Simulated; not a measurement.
Mg2Sn:
```yaml
crystal:
  lattice:
    - [0.00000, 3.40824, 3.40824]
    - [3.40824, 0.00000, 3.40824]
    - [3.40824, 3.40824, 0.00000]
  atoms:
    - { symbol: Mg, position: [0.25000, 0.25000, 0.25000] }
    - { symbol: Mg, position: [0.75000, 0.75000, 0.75000] }
    - { symbol: Sn, position: [0.00000, 0.00000, 0.00000] }
```

Relaxed with PBE. Special points in fractions of this cell's reciprocal vectors: Γ (0.000, 0.000, 0.000); X (0.500, 0.000, 0.500); U (0.625, 0.250, 0.625); K (0.375, 0.375, 0.750); L (0.500, 0.500, 0.500); W (0.500, 0.250, 0.750).

### Question
List the band energies nearest the Fermi level at these points for PBE with spin–orbit coupling in a plane-wave PAW code.

### Answer
In eV from the Fermi level; about four levels below and three above (degenerate sets whole), none deeper than 8.9 eV; points with the same levels are listed once.

| k | below | above |
|---|---|---|
| Γ | -0.31 -0.31 | 0.18 0.18 0.18 0.18 |
| X | -1.95 -1.95 -0.17 -0.17 | 0.21 0.21 6.97 6.97 |
| U | -3.46 -3.46 -1.72 -1.72 | 0.39 0.39 2.58 2.58 |
| L | -0.93 -0.93 -0.66 -0.66 | 0.60 0.60 2.22 2.22 |
| W | -3.65 -3.65 -2.61 -2.61 | 2.64 2.64 2.92 2.92 |

Space group Fm-3m (fluorite or antifluorite type). The PBE relaxation kept the symmetry of its start; of distortions, only those at the zone centre were tested. The measured gap is 0.36 eV (indirect, Γ–X; temperature not stated; as given in Byungki Ryu, Sungjin Park, Eun-Ae Choi et al., Journal of the Korean Physical Society (2019), arXiv:1905.06140), which this level misses.

Potentials: the later of the program's two PAW sets.
